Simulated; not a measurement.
# SiN2H (quartet): wave-function methods side by side, cc-pVDZ

How much of the correlation energy of SiN2H (quartet) does each wave-function method recover here?

Program: an electronic-structure code, Gaussian basis. Level of theory: cc-pVDZ, core rule «outside noble gas», up to 7 orbitals frozen. These are calculated values, not measurements.

Plan: UHF; CCSD(T) on ROHF; CCSD(T) on UHF; BCCD(T) on ROHF; CISD as a restricted active space (open shells left free, so some higher excitations enter); CCSDT(Q) on ROHF; CCSDT(Q) on UHF.

23 further runs of the same task are left out: 4 for a known fault of the program, 6 that didn't finish, 13 set aside as unsound or not needed. Runs told in other sessions of the task aren't counted.

## Step 1: What is computed

The geometry is a PBE0/def2-TZVP stationary point (not a proven minimum) of the parent state, kept for this charge and spin.

4 atoms, charge 0, spin multiplicity 4.

Atoms are counted from 1 here; the program's logs count them from 0.

Bond lengths: Si1–N2 1.658 Å, Si1–N3 1.658 Å, Si1–H4 1.472 Å, N2–N3 1.546 Å. Angles: N2–Si1–N3 55.6°, N2–Si1–H4 152.2°, N3–Si1–H4 152.2°, Si1–N2–N3 62.2°, Si1–N3–N2 62.2°.

In the tables R marks a restricted open-shell determinant and U an unrestricted one; energies count from the table's Hartree-Fock row.

## Step 2: UHF

The input, in.yaml:

```yaml
crystal:
  periodic: [false, false, false]
  atoms:
    - {symbol: Si, position_ang: [0.000000, 0.000000, 0.693477]}
    - {symbol: N, position_ang: [0.000000, -0.773207, -0.773173]}
    - {symbol: N, position_ang: [0.000000, 0.773207, -0.773173]}
    - {symbol: H, position_ang: [0.000000, 0.000000, 2.165363]}
basis:
  gaussian: {orbitals: cc-pVDZ}
magnetization: {spin_polarized: true, initial_magnetization: 3}
hamiltonian: {xc: hf}
output: {orbitals: {seedname: orbitals}}
```

On the command line:

```console
> dft run in.yaml --threads 1 --pin off --events-out ev --progress --plain --max-ram 2393MiB
```

Standard output:

```text
Functional definition: HF
  name "HF"
  cite "Fock, Z. Phys. 61, 126 (1930) doi:10.1007/BF01340294"
  parent pbe
  exchange = exact_x
  correlation = 0
503 factors; integrals over basis functions are off by at most 1.1e-3 eV
mean field evaluation 1: about -10832.5089 eV, gradient 1.3e1 eV
mean field evaluation 2: about -10832.5175 eV, gradient 1.3e1 eV
mean field evaluation 4: about -10833.7999 eV, gradient 2.2e0 eV
mean field evaluation 8: about -10833.8738 eV, gradient 1.6e-1 eV
mean field evaluation 16: about -10833.8612 eV, gradient 8.6e-1 eV
mean field evaluation 32: about -10833.8855 eV, gradient 3.1e-1 eV
mean field evaluation 64: about -10833.8027 eV, gradient 7.6e-1 eV
mean field evaluation 96: about -10833.1557 eV, gradient 1.3e0 eV
mean field evaluation 128: about -10833.4416 eV, gradient 1.1e0 eV
mean field evaluation 160: about -10833.8811 eV, gradient 1.2e0 eV
mean field evaluation 192: about -10831.8327 eV, gradient 8.2e0 eV
mean field -10833.90501315 eV, -398.1386657486 hartree, gradient 1.9e-5 eV, S^2 3.826975; 9 other end points of the search recorded, 0 dependent functions left out
reference -10833.90501315 eV, -398.1386657486 hartree; 16, 13 occupied and 35, 38 virtual orbitals, 503 factors
Total energy: -10833.90501315 eV, -398.1386657486 hartree
```

Run time: 2.1 s. Hardware: 1 thread of Arm Neoverse V1, shared host.

From the report: ⟨S²⟩ of the determinant 3.827 (pure quartet: 3.75).

## Step 3: CCSD(T) on ROHF

Edit in.yaml of step 2 so:

```diff
@@ -9,4 +9,4 @@
   gaussian: {orbitals: cc-pVDZ}
-magnetization: {spin_polarized: true, initial_magnetization: 3}
-hamiltonian: {xc: hf}
-output: {orbitals: {seedname: orbitals}}
+magnetization: {spin_polarized: false, initial_magnetization: 3}
+correlation: {method: ccsd_t, electrons: outside_noble_gas}
+output: {forces: true}
```

Launched as before.

Standard output:

```text
Functional definition: HF
  name "HF"
  cite "Fock, Z. Phys. 61, 126 (1930) doi:10.1007/BF01340294"
  parent pbe
  exchange = exact_x
  correlation = 0
503 factors; integrals over basis functions are off by at most 1.1e-3 eV
mean field evaluation 1: about -10832.2322 eV, gradient 1.5e1 eV
mean field evaluation 2: about -10832.2408 eV, gradient 1.5e1 eV
mean field evaluation 4: about -10833.1849 eV, gradient 2.3e0 eV
mean field evaluation 8: about -10833.2088 eV, gradient 1.2e-3 eV
mean field evaluation 16: about -10833.2703 eV, gradient 2.5e0 eV
mean field evaluation 32: about -10833.4227 eV, gradient 6.0e-3 eV
mean field evaluation 64: about -10832.8072 eV, gradient 2.6e-4 eV
mean field evaluation 96: about -10832.8028 eV, gradient 8.1e-1 eV
mean field evaluation 128: about -10831.9809 eV, gradient 1.3e-3 eV
mean field evaluation 160: about -10831.5347 eV, gradient 6.4e-4 eV
mean field evaluation 192: about -10830.2416 eV, gradient 6.6e-2 eV
mean field evaluation 224: about -10831.4191 eV, gradient 2.8e-1 eV
mean field evaluation 256: about -10831.5347 eV, gradient 4.7e-4 eV
mean field evaluation 288: about -10830.2417 eV, gradient 4.3e-2 eV
mean field evaluation 320: about -10832.8074 eV, gradient 2.6e-1 eV
mean field evaluation 352: about -10831.4214 eV, gradient 9.4e-2 eV
mean field evaluation 384: about -10830.2415 eV, gradient 1.2e-1 eV
mean field evaluation 416: about -10831.8348 eV, gradient 6.9e-2 eV
mean field evaluation 448: about -10831.1629 eV, gradient 2.5e-1 eV
mean field evaluation 480: about -10832.8001 eV, gradient 6.9e-2 eV
mean field -10833.42268704 eV, -398.1209405912 hartree, gradient 2.0e-6 eV, S^2 3.750000; 22 other end points of the search recorded, 0 dependent functions left out
mean field evaluation 512: about -10833.8611 eV, gradient 8.6e-1 eV
mean field evaluation 544: about -10833.9045 eV, gradient 1.1e-1 eV
mean field evaluation 576: about -10833.1521 eV, gradient 2.1e-4 eV
determinant -10833.42268704 eV, -398.1209405912 hartree, with singles and doubles -10844.85669373 eV, -398.5411325867 hartree
determinant -10833.20884800 eV, -398.1130821512 hartree, with singles and doubles -10844.88150519 eV, -398.5420443909 hartree
determinant -10832.80722610 eV, -398.0983228187 hartree, with singles and doubles -10843.04944679 eV, -398.4747174868 hartree
determinant -10831.98093976 eV, -398.0679573558 hartree, with singles and doubles -10843.86152465 eV, -398.5045607976 hartree
determinant -10831.83249111 eV, -398.0625019686 hartree, with singles and doubles -10843.86428397 eV, -398.5046622007 hartree
determinant -10831.53468327 eV, -398.0515577324 hartree, with singles and doubles -10842.49500416 eV, -398.4543420958 hartree
determinant -10831.53007245 eV, -398.0513882876 hartree, with singles and doubles -10843.34097033 eV, -398.4854307793 hartree
determinant -10831.41984764 eV, -398.0473376006 hartree, with singles and doubles -10843.33765301 eV, -398.4853088697 hartree
determinant -10831.16279320 eV, -398.0378910242 hartree, with singles and doubles -10841.65439294 eV, -398.4234502032 hartree
determinant -10830.55759375 eV, -398.0156503548 hartree, with singles and doubles -10840.81519654 eV, -398.3926103042 hartree
determinant -10830.24172844 eV, -398.0040425188 hartree, with singles and doubles -10841.53854167 eV, -398.4191927474 hartree
determinant -10833.42268704 eV, -398.1209405912 hartree, with singles and doubles -10844.89038899 eV, -398.5423708647 hartree
determinant -10833.20884800 eV, -398.1130821512 hartree, with singles and doubles -10844.88110132 eV, -398.5420295489 hartree
mean field evaluation 608: about -10833.2088 eV, gradient 7.9e-2 eV
7 core orbitals not correlated: weight in the atoms' cores, before any rotation towards them, 1.000 or more for the frozen orbitals, at most 0.000 for the correlated occupied ones
reference -10833.20884800 eV, -398.1130821512 hartree; 9, 6 occupied and 35, 38 virtual orbitals, 503 factors
second order -11.39249943 eV of doubles, -0.35632639 eV of singles
cycle   1  -11.67225027 eV  change    3.0e-6 eV  update   2.9e-6
cycle   2  -11.67224338 eV  change    6.9e-6 eV  update   1.8e-6
perturbative correction -0.59640313 eV, -0.0219174109 hartree
the calculation of the forces begins
Total energy: -10845.47749451 eV, -398.5639465945 hartree
Atom 0 at     0.000000     0.000000     0.693477 Å, force     0.000000     0.000000     7.650069 eV/Å
Atom 1 at     0.000000    -0.773207    -0.773173 Å, force    -0.000000     2.286070    -3.757136 eV/Å
Atom 2 at     0.000000     0.773207    -0.773173 Å, force    -0.000000    -2.286070    -3.757136 eV/Å
Atom 3 at     0.000000     0.000000     2.165363 Å, force    -0.000000    -0.000000    -0.135797 eV/Å
Dipole moment:    -0.000000     0.000000     0.474973 e Å
```

Wall time 18 s (1 thread of Arm Neoverse V1, shared host).

From the report: correlation -12.2686 eV; T1 0.024; largest double amplitude 0.07.

## Step 4: CCSD(T) on UHF

Edit in.yaml of step 3 so:

```diff
@@ -9,3 +9,3 @@
   gaussian: {orbitals: cc-pVDZ}
-magnetization: {spin_polarized: false, initial_magnetization: 3}
+magnetization: {spin_polarized: true, initial_magnetization: 3}
 correlation: {method: ccsd_t, electrons: outside_noble_gas}
```

The command is unchanged.

Standard output:

```text
Functional definition: HF
  name "HF"
  cite "Fock, Z. Phys. 61, 126 (1930) doi:10.1007/BF01340294"
  parent pbe
  exchange = exact_x
  correlation = 0
503 factors; integrals over basis functions are off by at most 1.1e-3 eV
mean field evaluation 1: about -10832.5089 eV, gradient 1.3e1 eV
mean field evaluation 2: about -10832.5175 eV, gradient 1.3e1 eV
mean field evaluation 4: about -10833.7999 eV, gradient 2.2e0 eV
mean field evaluation 8: about -10833.8738 eV, gradient 1.6e-1 eV
mean field evaluation 16: about -10833.8612 eV, gradient 8.6e-1 eV
mean field evaluation 32: about -10833.8855 eV, gradient 3.1e-1 eV
mean field evaluation 64: about -10833.8746 eV, gradient 1.5e-6 eV
mean field evaluation 96: about -10833.9033 eV, gradient 3.0e-1 eV
mean field evaluation 128: about -10833.8445 eV, gradient 1.3e0 eV
mean field evaluation 160: about -10832.5373 eV, gradient 2.1e-3 eV
mean field evaluation 192: about -10832.4833 eV, gradient 1.1e0 eV
mean field evaluation 224: about -10832.1883 eV, gradient 3.3e-3 eV
mean field evaluation 256: about -10832.4016 eV, gradient 3.8e-4 eV
mean field evaluation 288: about -10830.8706 eV, gradient 9.7e-2 eV
mean field evaluation 320: about -10830.6027 eV, gradient 1.2e0 eV
mean field evaluation 352: about -10826.5936 eV, gradient 1.6e1 eV
mean field evaluation 384: about -10829.1715 eV, gradient 1.7e-3 eV
mean field evaluation 416: about -10832.2929 eV, gradient 2.5e0 eV
mean field evaluation 448: about -10832.1882 eV, gradient 6.3e-2 eV
mean field evaluation 480: about -10833.8746 eV, gradient 1.4e-3 eV
mean field evaluation 512: about -10832.1883 eV, gradient 8.0e-2 eV
mean field evaluation 544: about -10830.8710 eV, gradient 6.0e-4 eV
mean field evaluation 576: about -10832.4016 eV, gradient 4.6e-5 eV
mean field evaluation 608: about -10833.1521 eV, gradient 5.1e-3 eV
mean field evaluation 640: about -10830.0431 eV, gradient 1.8e0 eV
mean field evaluation 672: about -10826.2624 eV, gradient 1.3e1 eV
mean field -10833.90501315 eV, -398.1386657486 hartree, gradient 4.0e-6 eV, S^2 3.826975; 23 other end points of the search recorded, 0 dependent functions left out
determinant -10833.90501315 eV, -398.1386657486 hartree, with singles and doubles -10844.90282122 eV, -398.5428277408 hartree
determinant -10833.87464913 eV, -398.1375498916 hartree, with singles and doubles -10844.92470411 eV, -398.5436319221 hartree
determinant -10833.15205692 eV, -398.1109951175 hartree, with singles and doubles -10843.05309108 eV, -398.4748514119 hartree
determinant -10832.53728573 eV, -398.0884026931 hartree, with singles and doubles -10843.92455532 eV, -398.5068771321 hartree
determinant -10832.53718436 eV, -398.0883989676 hartree, with singles and doubles -10843.92523202 eV, -398.5069020001 hartree
determinant -10832.40155258 eV, -398.0834145920 hartree, with singles and doubles -10843.41653111 eV, -398.4882075867 hartree
determinant -10832.18830426 eV, -398.0755778605 hartree, with singles and doubles -10842.54050649 eV, -398.4560142757 hartree
determinant -10831.47213099 eV, -398.0492589784 hartree, with singles and doubles -10841.66271484 eV, -398.4237560275 hartree
determinant -10830.97649239 eV, -398.0310445956 hartree, with singles and doubles -10841.59023287 eV, -398.4210923640 hartree
determinant -10830.87101532 eV, -398.0271683851 hartree, with singles and doubles -10840.82201880 eV, -398.3928610179 hartree
determinant -10830.67872929 eV, -398.0201020036 hartree, with singles and doubles -10841.01453672 eV, -398.3999359208 hartree
determinant -10833.90501315 eV, -398.1386657486 hartree, with singles and doubles -10844.92124502 eV, -398.5435048029 hartree
determinant -10833.87464913 eV, -398.1375498916 hartree, with singles and doubles -10844.92526573 eV, -398.5436525613 hartree
7 core orbitals not correlated: weight in the atoms' cores, before any rotation towards them, 1.000 or more for the frozen orbitals, at most 0.000 for the correlated occupied ones
reference -10833.87464913 eV, -398.1375498916 hartree; 9, 6 occupied and 35, 38 virtual orbitals, 503 factors
second order -10.57061808 eV of doubles, -0.00000000 eV of singles
cycle   1  -11.05061513 eV  change    1.5e-6 eV  update   3.0e-6
cycle   2  -11.05061171 eV  change    3.4e-6 eV  update   1.7e-6
perturbative correction -0.54616242 eV, -0.0200710989 hartree
the calculation of the forces begins
Total energy: -10845.47142327 eV, -398.5637234806 hartree
Atom 0 at     0.000000     0.000000     0.693477 Å, force    -0.000000    -0.000000     7.635322 eV/Å
Atom 1 at     0.000000    -0.773207    -0.773173 Å, force    -0.000000     2.298463    -3.747940 eV/Å
Atom 2 at     0.000000     0.773207    -0.773173 Å, force    -0.000000    -2.298463    -3.747940 eV/Å
Atom 3 at     0.000000     0.000000     2.165363 Å, force     0.000000    -0.000000    -0.139442 eV/Å
Dipole moment:     0.000000     0.000000     0.476019 e Å
```

Wall time 19 s (1 thread of Arm Neoverse V1, shared host).

From the report: ⟨S²⟩ of the determinant 3.841 (pure quartet: 3.75); correlation -11.5968 eV; T1 0.026; largest double amplitude 0.07.

## Step 5: BCCD(T) on ROHF

Edit in.yaml of step 4 so:

```diff
@@ -9,4 +9,3 @@
   gaussian: {orbitals: cc-pVDZ}
-magnetization: {spin_polarized: true, initial_magnetization: 3}
-correlation: {method: ccsd_t, electrons: outside_noble_gas}
-output: {forces: true}
+magnetization: {spin_polarized: false, initial_magnetization: 3}
+correlation: {method: bccd_t, electrons: outside_noble_gas}
```

Same command.

Standard output:

```text
Functional definition: HF
  name "HF"
  cite "Fock, Z. Phys. 61, 126 (1930) doi:10.1007/BF01340294"
  parent pbe
  exchange = exact_x
  correlation = 0
503 factors; integrals over basis functions are off by at most 1.1e-3 eV
mean field evaluation 1: about -10832.2322 eV, gradient 1.5e1 eV
mean field evaluation 2: about -10832.2408 eV, gradient 1.5e1 eV
mean field evaluation 4: about -10833.1849 eV, gradient 2.3e0 eV
mean field evaluation 8: about -10833.2088 eV, gradient 1.2e-3 eV
mean field evaluation 16: about -10833.2703 eV, gradient 2.5e0 eV
mean field evaluation 32: about -10833.4227 eV, gradient 6.0e-3 eV
mean field evaluation 64: about -10832.8072 eV, gradient 2.6e-4 eV
mean field evaluation 96: about -10832.8028 eV, gradient 8.1e-1 eV
mean field evaluation 128: about -10831.9809 eV, gradient 1.3e-3 eV
mean field evaluation 160: about -10831.5347 eV, gradient 6.4e-4 eV
mean field evaluation 192: about -10830.2416 eV, gradient 6.6e-2 eV
mean field evaluation 224: about -10831.4191 eV, gradient 2.8e-1 eV
mean field evaluation 256: about -10831.5347 eV, gradient 4.7e-4 eV
mean field evaluation 288: about -10830.2417 eV, gradient 4.3e-2 eV
mean field evaluation 320: about -10832.8074 eV, gradient 2.6e-1 eV
mean field evaluation 352: about -10831.4214 eV, gradient 9.4e-2 eV
mean field evaluation 384: about -10830.2415 eV, gradient 1.2e-1 eV
mean field evaluation 416: about -10831.8348 eV, gradient 6.9e-2 eV
mean field evaluation 448: about -10831.1629 eV, gradient 2.5e-1 eV
mean field evaluation 480: about -10832.8001 eV, gradient 6.9e-2 eV
mean field -10833.42268704 eV, -398.1209405912 hartree, gradient 2.0e-6 eV, S^2 3.750000; 22 other end points of the search recorded, 0 dependent functions left out
mean field evaluation 512: about -10833.8611 eV, gradient 8.6e-1 eV
mean field evaluation 544: about -10833.9045 eV, gradient 1.1e-1 eV
mean field evaluation 576: about -10833.1521 eV, gradient 2.1e-4 eV
determinant -10833.42268704 eV, -398.1209405912 hartree, with singles and doubles -10844.85669373 eV, -398.5411325867 hartree
determinant -10833.20884800 eV, -398.1130821512 hartree, with singles and doubles -10844.88150519 eV, -398.5420443909 hartree
determinant -10832.80722610 eV, -398.0983228187 hartree, with singles and doubles -10843.04944679 eV, -398.4747174868 hartree
determinant -10831.98093976 eV, -398.0679573558 hartree, with singles and doubles -10843.86152465 eV, -398.5045607976 hartree
determinant -10831.83249111 eV, -398.0625019686 hartree, with singles and doubles -10843.86428397 eV, -398.5046622007 hartree
determinant -10831.53468327 eV, -398.0515577324 hartree, with singles and doubles -10842.49500416 eV, -398.4543420958 hartree
determinant -10831.53007245 eV, -398.0513882876 hartree, with singles and doubles -10843.34097033 eV, -398.4854307793 hartree
determinant -10831.41984764 eV, -398.0473376006 hartree, with singles and doubles -10843.33765301 eV, -398.4853088697 hartree
determinant -10831.16279320 eV, -398.0378910242 hartree, with singles and doubles -10841.65439294 eV, -398.4234502032 hartree
determinant -10830.55759375 eV, -398.0156503548 hartree, with singles and doubles -10840.81519654 eV, -398.3926103042 hartree
determinant -10830.24172844 eV, -398.0040425188 hartree, with singles and doubles -10841.53854167 eV, -398.4191927474 hartree
determinant -10833.42268704 eV, -398.1209405912 hartree, with singles and doubles -10844.89038899 eV, -398.5423708647 hartree
determinant -10833.20884800 eV, -398.1130821512 hartree, with singles and doubles -10844.88110132 eV, -398.5420295489 hartree
mean field evaluation 608: about -10833.2088 eV, gradient 7.9e-2 eV
7 core orbitals not correlated: weight in the atoms' cores, before any rotation towards them, 1.000 or more for the frozen orbitals, at most 0.000 for the correlated occupied ones
reference -10833.20884800 eV, -398.1130821512 hartree; 9, 6 occupied and 35, 38 virtual orbitals, 503 factors
second order -11.39249943 eV of doubles, -0.35632639 eV of singles
cycle   1  -11.66097648 eV  change    1.1e-2 eV  update   6.4e-3
cycle   2  -11.66885409 eV  change   -7.9e-3 eV  update   2.7e-3
cycle   3  -11.66301290 eV  change    5.8e-3 eV  update   1.6e-3
cycle   4  -11.66384656 eV  change   -8.3e-4 eV  update   6.1e-4
cycle   5  -11.66398817 eV  change   -1.4e-4 eV  update   2.5e-4
cycle   6  -11.66382255 eV  change    1.7e-4 eV  update   8.6e-5
cycle   7  -11.66383584 eV  change   -1.3e-5 eV  update   2.9e-5
cycle   8  -11.66381348 eV  change    2.2e-5 eV  update   1.2e-5
cycle   9  -11.66381597 eV  change   -2.5e-6 eV  update   3.8e-6
perturbative correction -0.60242106 eV, -0.0221385655 hartree
Total energy: -10845.47508502 eV, -398.5638580475 hartree
```

Run time: 15 s. Hardware: 1 thread of Arm Neoverse V1, shared host.

From the report: correlation -12.2662 eV; largest double amplitude 0.06.

## Step 6: CISD as a restricted active space (open shells left free, so some higher excitations enter)

Edit in.yaml of step 5 so:

```diff
@@ -10,2 +10,2 @@
 magnetization: {spin_polarized: false, initial_magnetization: 3}
-correlation: {method: bccd_t, electrons: outside_noble_gas}
+correlation: {active_space: {ras: {orbitals: [6, 3, 35], electrons: 15, max_holes: 2, max_particles: 2}, fixed_orbitals: true}}
```

Same command.

Standard output:

```text
Functional definition: HF
  name "HF"
  cite "Fock, Z. Phys. 61, 126 (1930) doi:10.1007/BF01340294"
  parent pbe
  exchange = exact_x
  correlation = 0
503 factors; integrals over basis functions are off by at most 1.1e-3 eV
mean field evaluation 1: about -10832.2322 eV, gradient 1.5e1 eV
mean field evaluation 2: about -10832.2408 eV, gradient 1.5e1 eV
mean field evaluation 4: about -10833.1849 eV, gradient 2.3e0 eV
mean field evaluation 8: about -10833.2088 eV, gradient 1.2e-3 eV
mean field evaluation 16: about -10833.2703 eV, gradient 2.5e0 eV
mean field evaluation 32: about -10833.4227 eV, gradient 6.0e-3 eV
mean field evaluation 64: about -10833.4224 eV, gradient 5.9e-2 eV
mean field -10833.42268704 eV, -398.1209405912 hartree, gradient 2.0e-6 eV, S^2 3.750000; 13 other end points of the search recorded, 0 dependent functions left out
reference -10833.42268704 eV, -398.1209405912 hartree; 16, 13 occupied and 35, 38 virtual orbitals, 503 factors
state -10843.35953965 eV, -398.4861131892 hartree
Total energy: -10843.35953965 eV, -398.4861131892 hartree
```

It took 23 s on 1 thread of Arm Neoverse V1, shared host.

From the report: 289,833 determinants.

(Part 1 of 2 ends here.)
